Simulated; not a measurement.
# NHCl (quartet): B3LYP, CAM-B3LYP, wB97M-V over a scan of the distance Cl1–H2 along a hydrogen transfer, 6-31G, part 2 of 3

Gaussian basis; 6-31G, all electrons in the functionals.

## 16. CAM-B3LYP, 1.459 Å

The input, in.yaml:

```yaml
crystal:
  periodic: [false, false, false]
  atoms:
    - {symbol: Cl, position_ang: [0.000000, 0.000000, -1.364333]}
    - {symbol: H, position_ang: [0.000000, 0.000000, 0.094667]}
    - {symbol: N, position_ang: [0.000000, 0.000000, 1.269667]}
basis:
  gaussian: {orbitals: 6-31G}
magnetization: {spin_polarized: true, initial_magnetization: 3}
hamiltonian: {xc: {name: CAM-B3LYP}}
```

Launch:

```console
dft run in.yaml --threads 1 --pin off --events-out ev --progress --plain --max-ram 3968MiB --backend cpu
```

Standard output, cut to the lines that bear on the results:

```text
Functional definition: CAM-B3LYP
  name "CAM-B3LYP"
  cite "Yanai, Tew & Handy, Chem. Phys. Lett. 393, 51 (2004) doi:10.1016/j.cplett.2004.06.011"
  cite "Iikura, Tsuneda, Yanai & Hirao, J. Chem. Phys. 115, 3540 (2001) doi:10.1063/1.1383587"
  cite "Becke, Phys. Rev. A 38, 3098 (1988) doi:10.1103/PhysRevA.38.3098"
  cite "Lee, Yang & Parr, Phys. Rev. B 37, 785 (1988) doi:10.1103/PhysRevB.37.785"
[...]
304 factors; integrals over basis functions are off by at most 2.7e-4 eV
105 factors; integrals over basis functions are off by at most 5.2e-6 eV
[...]
mean field -14022.38937219 eV, -515.3133047110 hartree, gradient 4.9e-5 eV, S^2 3.761155; 0 other end points of the search recorded, 0 dependent functions left out
reference -14022.38944739 eV, -515.3133074747 hartree; 14, 11 occupied and 10, 13 virtual orbitals, 304 factors
Total energy: -14022.38944739 eV, -515.3133074747 hartree
```

It took 0.57 s on 1 thread of AMD EPYC 7R13, shared host.

From the report: ⟨S²⟩ of the determinant 3.761 (pure quartet: 3.75).

From 1.279 Å: -3.7 kJ/mol.

## 17. CAM-B3LYP, 1.504 Å

The input, in.yaml:

```yaml
crystal:
  periodic: [false, false, false]
  atoms:
    - {symbol: Cl, position_ang: [0.000000, 0.000000, -1.379333]}
    - {symbol: H, position_ang: [0.000000, 0.000000, 0.124667]}
    - {symbol: N, position_ang: [0.000000, 0.000000, 1.254667]}
basis:
  gaussian: {orbitals: 6-31G}
magnetization: {spin_polarized: true, initial_magnetization: 3}
hamiltonian: {xc: {name: CAM-B3LYP}}
```

The command is unchanged.

Standard output, cut to the lines that bear on the results:

```text
Functional definition: CAM-B3LYP
  name "CAM-B3LYP"
  cite "Yanai, Tew & Handy, Chem. Phys. Lett. 393, 51 (2004) doi:10.1016/j.cplett.2004.06.011"
  cite "Iikura, Tsuneda, Yanai & Hirao, J. Chem. Phys. 115, 3540 (2001) doi:10.1063/1.1383587"
  cite "Becke, Phys. Rev. A 38, 3098 (1988) doi:10.1103/PhysRevA.38.3098"
  cite "Lee, Yang & Parr, Phys. Rev. B 37, 785 (1988) doi:10.1103/PhysRevB.37.785"
[...]
304 factors; integrals over basis functions are off by at most 2.6e-4 eV
105 factors; integrals over basis functions are off by at most 5.0e-6 eV
[...]
mean field -14022.35615665 eV, -515.3120840625 hartree, gradient 6.5e-5 eV, S^2 3.761327; 0 other end points of the search recorded, 0 dependent functions left out
reference -14022.35623167 eV, -515.3120868195 hartree; 14, 11 occupied and 10, 13 virtual orbitals, 304 factors
Total energy: -14022.35623167 eV, -515.3120868195 hartree
```

Wall time 0.6 s (1 thread of AMD EPYC 7R13, shared host).

From the report: ⟨S²⟩ of the determinant 3.761 (pure quartet: 3.75).

From 1.279 Å: -0.5 kJ/mol.

## 18. CAM-B3LYP, 1.549 Å

The input, in.yaml:

```yaml
crystal:
  periodic: [false, false, false]
  atoms:
    - {symbol: Cl, position_ang: [0.000000, 0.000000, -1.394333]}
    - {symbol: H, position_ang: [0.000000, 0.000000, 0.154667]}
    - {symbol: N, position_ang: [0.000000, 0.000000, 1.239667]}
basis:
  gaussian: {orbitals: 6-31G}
magnetization: {spin_polarized: true, initial_magnetization: 3}
hamiltonian: {xc: {name: CAM-B3LYP}}
```

Same command.

Standard output, cut to the lines that bear on the results:

```text
Functional definition: CAM-B3LYP
  name "CAM-B3LYP"
  cite "Yanai, Tew & Handy, Chem. Phys. Lett. 393, 51 (2004) doi:10.1016/j.cplett.2004.06.011"
  cite "Iikura, Tsuneda, Yanai & Hirao, J. Chem. Phys. 115, 3540 (2001) doi:10.1063/1.1383587"
  cite "Becke, Phys. Rev. A 38, 3098 (1988) doi:10.1103/PhysRevA.38.3098"
  cite "Lee, Yang & Parr, Phys. Rev. B 37, 785 (1988) doi:10.1103/PhysRevB.37.785"
[...]
304 factors; integrals over basis functions are off by at most 2.6e-4 eV
105 factors; integrals over basis functions are off by at most 5.3e-6 eV
[...]
mean field -14022.30273662 eV, -515.3101209125 hartree, gradient 6.5e-5 eV, S^2 3.760852; 1 other end points of the search recorded, 0 dependent functions left out
reference -14022.30281144 eV, -515.3101236621 hartree; 14, 11 occupied and 10, 13 virtual orbitals, 304 factors
Total energy: -14022.30281144 eV, -515.3101236621 hartree
```

It took 0.6 s on 1 thread of AMD EPYC 7R13, shared host.

From the report: ⟨S²⟩ of the determinant 3.761 (pure quartet: 3.75).

From 1.279 Å: +4.7 kJ/mol.

## 19. CAM-B3LYP, 1.594 Å

The input, in.yaml:

```yaml
crystal:
  periodic: [false, false, false]
  atoms:
    - {symbol: Cl, position_ang: [0.000000, 0.000000, -1.409333]}
    - {symbol: H, position_ang: [0.000000, 0.000000, 0.184667]}
    - {symbol: N, position_ang: [0.000000, 0.000000, 1.224667]}
basis:
  gaussian: {orbitals: 6-31G}
magnetization: {spin_polarized: true, initial_magnetization: 3}
hamiltonian: {xc: {name: CAM-B3LYP}}
```

Launched as before.

Standard output, cut to the lines that bear on the results:

```text
Functional definition: CAM-B3LYP
  name "CAM-B3LYP"
  cite "Yanai, Tew & Handy, Chem. Phys. Lett. 393, 51 (2004) doi:10.1016/j.cplett.2004.06.011"
  cite "Iikura, Tsuneda, Yanai & Hirao, J. Chem. Phys. 115, 3540 (2001) doi:10.1063/1.1383587"
  cite "Becke, Phys. Rev. A 38, 3098 (1988) doi:10.1103/PhysRevA.38.3098"
  cite "Lee, Yang & Parr, Phys. Rev. B 37, 785 (1988) doi:10.1103/PhysRevB.37.785"
[...]
304 factors; integrals over basis functions are off by at most 2.6e-4 eV
105 factors; integrals over basis functions are off by at most 5.1e-6 eV
[...]
mean field -14022.21494206 eV, -515.3068945221 hartree, gradient 5.8e-5 eV, S^2 3.759899; 1 other end points of the search recorded, 0 dependent functions left out
reference -14022.21501668 eV, -515.3068972641 hartree; 14, 11 occupied and 10, 13 virtual orbitals, 304 factors
Total energy: -14022.21501668 eV, -515.3068972641 hartree
```

Run time: 0.63 s. Hardware: 1 thread of AMD EPYC 7R13, shared host.

From the report: ⟨S²⟩ of the determinant 3.760 (pure quartet: 3.75).

From 1.279 Å: +13.1 kJ/mol.

## 20. wB97M-V, 1.189 Å

The input, in.yaml:

```yaml
crystal:
  periodic: [false, false, false]
  atoms:
    - {symbol: Cl, position_ang: [0.000000, 0.000000, -1.274333]}
    - {symbol: H, position_ang: [0.000000, 0.000000, -0.085333]}
    - {symbol: N, position_ang: [0.000000, 0.000000, 1.359667]}
basis:
  gaussian: {orbitals: 6-31G}
magnetization: {spin_polarized: true, initial_magnetization: 3}
hamiltonian: {xc: {name: wB97M-V}}
output: {forces: true, orbitals: {seedname: orbitals}}
```

Same command.

Standard output:

```text
Functional definition: wB97M-V
  name "wB97M-V"
  cite "Mardirossian & Head-Gordon, J. Chem. Phys. 144, 214110 (2016) doi:10.1063/1.4952647"
  cite "Becke, J. Chem. Phys. 107, 8554 (1997) doi:10.1063/1.475007"
  cite "Vydrov & Van Voorhis, J. Chem. Phys. 133, 244103 (2010) doi:10.1063/1.3521275"
  # Of w^i u^j: cxij and so on, Table III.
  parameter omega = 0.3/bohr
  parameter cx = 0.15
  parameter cx01 = 1.007
  parameter cx10 = 0.259
  parameter css00 = 0.443
  parameter css04 = -1.437
  parameter css10 = -4.535
  parameter css20 = -3.390
  parameter css43 = 4.278
  parameter cos00 = 1.000
  parameter cos10 = 1.358
  parameter cos20 = 2.924
  parameter cos21 = -8.812
  parameter cos60 = -1.390
  parameter cos61 = 9.142
  parameter b = 6.0
  parameter c = 0.01
  gx(w, u) = 1 - cx + cx01*u + cx10*w
  gss(w, u) = css00 + css04*u^4 + css10*w + css20*w^2 + css43*w^4*u^3
  gos(w, u) = cos00 + cos10*w + (cos20 + cos21*u)*w^2 + (cos60 + cos61*u)*w^6
  exchange = spin_sum(e_x_unif_sr(omega)*gx(b97_w, b97_u_x)) + cx*exact_x_sr(omega) + exact_x_lr(omega)
  correlation = spin_sum(e_c_pw_mod_same_spin*gss(b97_w, b97_u_same))
      + integral(e_c_pw_mod_opposite_spin*gos(b97_w_opposite, b97_u_opposite)) + vv10(b, c)
304 factors; integrals over basis functions are off by at most 2.3e-4 eV
96 factors; integrals over basis functions are off by at most 3.5e-6 eV
mean field evaluation 1: about -14020.6213 eV, gradient 8.3e0 eV
mean field evaluation 2: about -14021.1330 eV, gradient 2.8e0 eV
mean field evaluation 4: about -14021.2067 eV, gradient 2.7e-1 eV
mean field evaluation 8: about -14021.2355 eV, gradient 1.5e-2 eV
mean field evaluation 16: about -14021.2355 eV, gradient 3.3e-5 eV
mean field -14021.23550925 eV, -515.2709010301 hartree, gradient 3.3e-5 eV, S^2 3.753792; 0 other end points of the search recorded, 0 dependent functions left out
the calculation of the forces begins
reference -14021.23552953 eV, -515.2709017754 hartree; 14, 11 occupied and 10, 13 virtual orbitals, 304 factors
Total energy: -14021.23552953 eV, -515.2709017754 hartree
Atom 0 at     0.000000     0.000000    -1.274333 Å, force    -0.000000    -0.000000    -6.942257 eV/Å
Atom 1 at     0.000000     0.000000    -0.085333 Å, force    -0.000000     0.000000     4.640079 eV/Å
Atom 2 at     0.000000     0.000000     1.359667 Å, force    -0.000000     0.000000     2.302178 eV/Å
Dipole moment:     0.000000     0.000000     0.428064 e Å
```

Run time: 1.9 s. Hardware: 1 thread of AMD EPYC 7R13, shared host.

From the report: ⟨S²⟩ of the determinant 3.754 (pure quartet: 3.75).

## 21. wB97M-V, 1.279 Å

The input, in.yaml:

```yaml
crystal:
  periodic: [false, false, false]
  atoms:
    - {symbol: Cl, position_ang: [0.000000, 0.000000, -1.304267]}
    - {symbol: H, position_ang: [0.000000, 0.000000, -0.025467]}
    - {symbol: N, position_ang: [0.000000, 0.000000, 1.329733]}
basis:
  gaussian: {orbitals: 6-31G}
magnetization: {spin_polarized: true, initial_magnetization: 3}
hamiltonian: {xc: {name: wB97M-V}}
output: {forces: true, orbitals: {seedname: orbitals}}
```

Same command.

Standard output:

```text
Functional definition: wB97M-V
  name "wB97M-V"
  cite "Mardirossian & Head-Gordon, J. Chem. Phys. 144, 214110 (2016) doi:10.1063/1.4952647"
  cite "Becke, J. Chem. Phys. 107, 8554 (1997) doi:10.1063/1.475007"
  cite "Vydrov & Van Voorhis, J. Chem. Phys. 133, 244103 (2010) doi:10.1063/1.3521275"
  # Of w^i u^j: cxij and so on, Table III.
  parameter omega = 0.3/bohr
  parameter cx = 0.15
  parameter cx01 = 1.007
  parameter cx10 = 0.259
  parameter css00 = 0.443
  parameter css04 = -1.437
  parameter css10 = -4.535
  parameter css20 = -3.390
  parameter css43 = 4.278
  parameter cos00 = 1.000
  parameter cos10 = 1.358
  parameter cos20 = 2.924
  parameter cos21 = -8.812
  parameter cos60 = -1.390
  parameter cos61 = 9.142
  parameter b = 6.0
  parameter c = 0.01
  gx(w, u) = 1 - cx + cx01*u + cx10*w
  gss(w, u) = css00 + css04*u^4 + css10*w + css20*w^2 + css43*w^4*u^3
  gos(w, u) = cos00 + cos10*w + (cos20 + cos21*u)*w^2 + (cos60 + cos61*u)*w^6
  exchange = spin_sum(e_x_unif_sr(omega)*gx(b97_w, b97_u_x)) + cx*exact_x_sr(omega) + exact_x_lr(omega)
  correlation = spin_sum(e_c_pw_mod_same_spin*gss(b97_w, b97_u_same))
      + integral(e_c_pw_mod_opposite_spin*gos(b97_w_opposite, b97_u_opposite)) + vv10(b, c)
304 factors; integrals over basis functions are off by at most 2.6e-4 eV
96 factors; integrals over basis functions are off by at most 3.7e-6 eV
mean field evaluation 1: about -14020.8876 eV, gradient 8.2e0 eV
mean field evaluation 2: about -14021.3773 eV, gradient 3.0e0 eV
mean field evaluation 4: about -14021.4605 eV, gradient 3.1e-1 eV
mean field evaluation 8: about -14021.4868 eV, gradient 1.8e-2 eV
mean field evaluation 16: about -14021.4868 eV, gradient 5.1e-5 eV
mean field -14021.48677648 eV, -515.2801349306 hartree, gradient 5.1e-5 eV, S^2 3.755427; 0 other end points of the search recorded, 0 dependent functions left out
the calculation of the forces begins
reference -14021.48679680 eV, -515.2801356771 hartree; 14, 11 occupied and 10, 13 virtual orbitals, 304 factors
Total energy: -14021.48679680 eV, -515.2801356771 hartree
Atom 0 at     0.000000     0.000000    -1.304267 Å, force     0.000000     0.000000    -3.585212 eV/Å
Atom 1 at     0.000000     0.000000    -0.025467 Å, force     0.000000     0.000000     1.315726 eV/Å
Atom 2 at     0.000000     0.000000     1.329733 Å, force    -0.000000     0.000000     2.269487 eV/Å
Dipole moment:    -0.000000     0.000000     0.438540 e Å
```

It took 1.9 s on 1 thread of AMD EPYC 7R13, shared host.

From the report: ⟨S²⟩ of the determinant 3.755 (pure quartet: 3.75).

## 22. wB97M-V, 1.324 Å

The input, in.yaml:

```yaml
crystal:
  periodic: [false, false, false]
  atoms:
    - {symbol: Cl, position_ang: [0.000000, 0.000000, -1.319333]}
    - {symbol: H, position_ang: [0.000000, 0.000000, 0.004667]}
    - {symbol: N, position_ang: [0.000000, 0.000000, 1.314667]}
basis:
  gaussian: {orbitals: 6-31G}
magnetization: {spin_polarized: true, initial_magnetization: 3}
hamiltonian: {xc: {name: wB97M-V}}
output: {orbitals: {seedname: orbitals}}
```

The command is unchanged.

Standard output, cut to the lines that bear on the results:

```text
Functional definition: wB97M-V
  name "wB97M-V"
  cite "Mardirossian & Head-Gordon, J. Chem. Phys. 144, 214110 (2016) doi:10.1063/1.4952647"
  cite "Becke, J. Chem. Phys. 107, 8554 (1997) doi:10.1063/1.475007"
  cite "Vydrov & Van Voorhis, J. Chem. Phys. 133, 244103 (2010) doi:10.1063/1.3521275"
  # Of w^i u^j: cxij and so on, Table III.
[...]
  gx(w, u) = 1 - cx + cx01*u + cx10*w
[...]
304 factors; integrals over basis functions are off by at most 2.6e-4 eV
96 factors; integrals over basis functions are off by at most 4.0e-6 eV
[...]
mean field -14021.52307531 eV, -515.2814688881 hartree, gradient 6.0e-5 eV, S^2 3.756599; 0 other end points of the search recorded, 0 dependent functions left out
reference -14021.52309564 eV, -515.2814696352 hartree; 14, 11 occupied and 10, 13 virtual orbitals, 304 factors
Total energy: -14021.52309564 eV, -515.2814696352 hartree
```

It took 1.7 s on 1 thread of AMD EPYC 7R13, shared host.

From the report: ⟨S²⟩ of the determinant 3.757 (pure quartet: 3.75).

From 1.279 Å: -3.5 kJ/mol.

## 23. wB97M-V, 1.369 Å

The input, in.yaml:

```yaml
crystal:
  periodic: [false, false, false]
  atoms:
    - {symbol: Cl, position_ang: [0.000000, 0.000000, -1.334333]}
    - {symbol: H, position_ang: [0.000000, 0.000000, 0.034667]}
    - {symbol: N, position_ang: [0.000000, 0.000000, 1.299667]}
basis:
  gaussian: {orbitals: 6-31G}
magnetization: {spin_polarized: true, initial_magnetization: 3}
hamiltonian: {xc: {name: wB97M-V}}
output: {forces: true, orbitals: {seedname: orbitals}}
```

Launched as before.

Standard output:

```text
Functional definition: wB97M-V
  name "wB97M-V"
  cite "Mardirossian & Head-Gordon, J. Chem. Phys. 144, 214110 (2016) doi:10.1063/1.4952647"
  cite "Becke, J. Chem. Phys. 107, 8554 (1997) doi:10.1063/1.475007"
  cite "Vydrov & Van Voorhis, J. Chem. Phys. 133, 244103 (2010) doi:10.1063/1.3521275"
  # Of w^i u^j: cxij and so on, Table III.
  parameter omega = 0.3/bohr
  parameter cx = 0.15
  parameter cx01 = 1.007
  parameter cx10 = 0.259
  parameter css00 = 0.443
  parameter css04 = -1.437
  parameter css10 = -4.535
  parameter css20 = -3.390
  parameter css43 = 4.278
  parameter cos00 = 1.000
  parameter cos10 = 1.358
  parameter cos20 = 2.924
  parameter cos21 = -8.812
  parameter cos60 = -1.390
  parameter cos61 = 9.142
  parameter b = 6.0
  parameter c = 0.01
  gx(w, u) = 1 - cx + cx01*u + cx10*w
  gss(w, u) = css00 + css04*u^4 + css10*w + css20*w^2 + css43*w^4*u^3
  gos(w, u) = cos00 + cos10*w + (cos20 + cos21*u)*w^2 + (cos60 + cos61*u)*w^6
  exchange = spin_sum(e_x_unif_sr(omega)*gx(b97_w, b97_u_x)) + cx*exact_x_sr(omega) + exact_x_lr(omega)
  correlation = spin_sum(e_c_pw_mod_same_spin*gss(b97_w, b97_u_same))
      + integral(e_c_pw_mod_opposite_spin*gos(b97_w_opposite, b97_u_opposite)) + vv10(b, c)
304 factors; integrals over basis functions are off by at most 2.7e-4 eV
96 factors; integrals over basis functions are off by at most 3.7e-6 eV
mean field evaluation 1: about -14020.9586 eV, gradient 8.0e0 eV
mean field evaluation 2: about -14021.4123 eV, gradient 3.2e0 eV
mean field evaluation 4: about -14021.4993 eV, gradient 3.4e-1 eV
mean field evaluation 8: about -14021.5242 eV, gradient 2.1e-2 eV
mean field evaluation 16: about -14021.5242 eV, gradient 6.8e-5 eV
mean field -14021.52424143 eV, -515.2815117419 hartree, gradient 6.8e-5 eV, S^2 3.757904; 0 other end points of the search recorded, 0 dependent functions left out
the calculation of the forces begins
reference -14021.52426177 eV, -515.2815124896 hartree; 14, 11 occupied and 10, 13 virtual orbitals, 304 factors
Total energy: -14021.52426177 eV, -515.2815124896 hartree
Atom 0 at     0.000000     0.000000    -1.334333 Å, force     0.000000     0.000000    -1.870815 eV/Å
Atom 1 at     0.000000     0.000000     0.034667 Å, force     0.000000    -0.000000    -0.255718 eV/Å
Atom 2 at     0.000000     0.000000     1.299667 Å, force    -0.000000     0.000000     2.126532 eV/Å
Dipole moment:     0.000000     0.000000     0.424379 e Å
```

It took 1.9 s on 1 thread of AMD EPYC 7R13, shared host.

From the report: ⟨S²⟩ of the determinant 3.758 (pure quartet: 3.75).

From 1.279 Å: -3.6 kJ/mol.

## 24. wB97M-V, 1.414 Å

The input, in.yaml:

```yaml
crystal:
  periodic: [false, false, false]
  atoms:
    - {symbol: Cl, position_ang: [0.000000, 0.000000, -1.349333]}
    - {symbol: H, position_ang: [0.000000, 0.000000, 0.064667]}
    - {symbol: N, position_ang: [0.000000, 0.000000, 1.284667]}
basis:
  gaussian: {orbitals: 6-31G}
magnetization: {spin_polarized: true, initial_magnetization: 3}
hamiltonian: {xc: {name: wB97M-V}}
output: {forces: true, orbitals: {seedname: orbitals}}
```

Same command.

Standard output:

```text
Functional definition: wB97M-V
  name "wB97M-V"
  cite "Mardirossian & Head-Gordon, J. Chem. Phys. 144, 214110 (2016) doi:10.1063/1.4952647"
  cite "Becke, J. Chem. Phys. 107, 8554 (1997) doi:10.1063/1.475007"
  cite "Vydrov & Van Voorhis, J. Chem. Phys. 133, 244103 (2010) doi:10.1063/1.3521275"
  # Of w^i u^j: cxij and so on, Table III.
  parameter omega = 0.3/bohr
  parameter cx = 0.15
  parameter cx01 = 1.007
  parameter cx10 = 0.259
  parameter css00 = 0.443
  parameter css04 = -1.437
  parameter css10 = -4.535
  parameter css20 = -3.390
  parameter css43 = 4.278
  parameter cos00 = 1.000
  parameter cos10 = 1.358
  parameter cos20 = 2.924
  parameter cos21 = -8.812
  parameter cos60 = -1.390
  parameter cos61 = 9.142
  parameter b = 6.0
  parameter c = 0.01
  gx(w, u) = 1 - cx + cx01*u + cx10*w
  gss(w, u) = css00 + css04*u^4 + css10*w + css20*w^2 + css43*w^4*u^3
  gos(w, u) = cos00 + cos10*w + (cos20 + cos21*u)*w^2 + (cos60 + cos61*u)*w^6
  exchange = spin_sum(e_x_unif_sr(omega)*gx(b97_w, b97_u_x)) + cx*exact_x_sr(omega) + exact_x_lr(omega)
  correlation = spin_sum(e_c_pw_mod_same_spin*gss(b97_w, b97_u_same))
      + integral(e_c_pw_mod_opposite_spin*gos(b97_w_opposite, b97_u_opposite)) + vv10(b, c)
304 factors; integrals over basis functions are off by at most 2.7e-4 eV
96 factors; integrals over basis functions are off by at most 3.8e-6 eV
mean field evaluation 1: about -14020.9577 eV, gradient 7.8e0 eV
mean field evaluation 2: about -14021.3934 eV, gradient 3.2e0 eV
mean field evaluation 4: about -14021.4788 eV, gradient 3.4e-1 eV
mean field evaluation 8: about -14021.5036 eV, gradient 2.0e-2 eV
mean field evaluation 16: about -14021.5036 eV, gradient 2.7e-5 eV
mean field -14021.50361498 eV, -515.2807537339 hartree, gradient 2.7e-5 eV, S^2 3.759153; 0 other end points of the search recorded, 0 dependent functions left out
the calculation of the forces begins
reference -14021.50363533 eV, -515.2807544820 hartree; 14, 11 occupied and 10, 13 virtual orbitals, 304 factors
Total energy: -14021.50363533 eV, -515.2807544820 hartree
Atom 0 at     0.000000     0.000000    -1.349333 Å, force     0.000000    -0.000000    -1.445544 eV/Å
Atom 1 at     0.000000     0.000000     0.064667 Å, force     0.000000    -0.000000    -0.631255 eV/Å
Atom 2 at     0.000000     0.000000     1.284667 Å, force    -0.000000     0.000000     2.076798 eV/Å
Dipole moment:    -0.000000     0.000000     0.401941 e Å
```

It took 2 s on 1 thread of AMD EPYC 7R13, shared host.

From the report: ⟨S²⟩ of the determinant 3.759 (pure quartet: 3.75).

From 1.279 Å: -1.6 kJ/mol.

[end of part 2 of 3]
